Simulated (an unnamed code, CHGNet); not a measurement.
Elastic constant C12 of zinc-blende AlSb: levels of theory against measurement

Reference value: 43.4 GPa (measured, temperature not stated, no zero-point or thermal correction; as tabulated in Oses et al. (2018), arXiv:1811.08464).

**Question.** What do CHGNet 0.3.0, LDA, PBE, PBE-D3(BJ), r²SCAN, B3LYP (VWN-RPA form), Hartree–Fock give, and how far is each from the reference?

**Answer.** 
```tsv
level (code)	value (GPa)	cell (Å³/atom)	difference (%)
CHGNet 0.3.0 (CHGNet)	53.3	29.91	+23
LDA (unnamed code)	42.5	28.47	-2.1
PBE (unnamed code)	35.7	30.15	-17.7
PBE-D3(BJ) (unnamed code)	40.9	29.06	-5.8
r²SCAN (unnamed code)	40.5	29.46	-6.7
B3LYP (VWN-RPA form) (unnamed code)	34.2	30.36	-21
Hartree–Fock (unnamed code)	40.1	30.44	-7.6
```

The reference's temperature isn't stated, so close values are not ranked against it.

The reference has no zero-point or thermal correction, while the calculations are for a static lattice, so the differences are not the levels' errors alone.  PBE-D3(BJ): the dispersion coefficients are held fixed in the derivatives. Each level is taken at its own relaxed cell. Cutoffs and k meshes differ between the levels. The unnamed code's density-functional and Hartree–Fock values are scalar-relativistic unless marked +SOC, with PAW data made under PBE.

Machine-learned potentials (CHGNet 0.3.0) are trained on DFT data, which may include these solids.

Differences are worked out from the printed values.

The unnamed code is an electronic-structure program.
